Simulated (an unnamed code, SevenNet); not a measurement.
# Rock-salt LiCl, formation enthalpy

Reference value: -2.12 eV/atom (measured, 298 K, no zero-point or thermal correction; as tabulated in Zhang et al. (2018), doi:10.1038/s41524-018-0065-z).

**Question.** What do SevenNet-0, LDA, PBE, PBEsol, PBE-D3(BJ), PBE-D4, rVV10, r²SCAN, HSE06 give, and how far is each from the reference?

**Answer.** 
| level (code) | value (eV/atom) | difference (eV/atom) |
|---|---|---|
| SevenNet-0 | -1.875 | +0.245 |
| LDA (unnamed code) | -2.036 | +0.084 |
| PBE (unnamed code) | -1.852 | +0.268 |
| PBEsol (unnamed code) | -1.886 | +0.234 |
| PBE-D3(BJ) (unnamed code) | -1.986 | +0.134 |
| PBE-D4 (unnamed code) | -1.957 | +0.163 |
| rVV10 (unnamed code) | -2.040 | +0.080 |
| r²SCAN (unnamed code) | -2.071 | +0.049 |
| HSE06 (unnamed code) | -1.945 | +0.175 |

Leaving aside SevenNet-0 (doubt noted below): Of the ranked levels r²SCAN (+0.049 eV/atom) comes nearest. Among them PBE (+0.268 eV/atom) misses by most. Within 0.3 eV/atom: LDA, PBE, PBEsol, PBE-D3(BJ), PBE-D4, rVV10, r²SCAN, HSE06. All 8 levels lie above the reference.

The measured value isn't corrected to a static lattice, so vibrations enter the comparison.  SevenNet-0: a reference is a gas molecule, outside the model's training data. HSE06: exact exchange on metals is sensitive to the k mesh and can open a false gap. Each level is taken at its own relaxed cell. The unnamed code's density-functional and Hartree–Fock values are scalar-relativistic unless marked +SOC, with PAW data made under PBE.

Machine-learned potentials (SevenNet-0) are trained on DFT data: a solid inside that data is no test of them.

Differences are worked out from the printed values.

The unnamed code is a program for electronic structure.
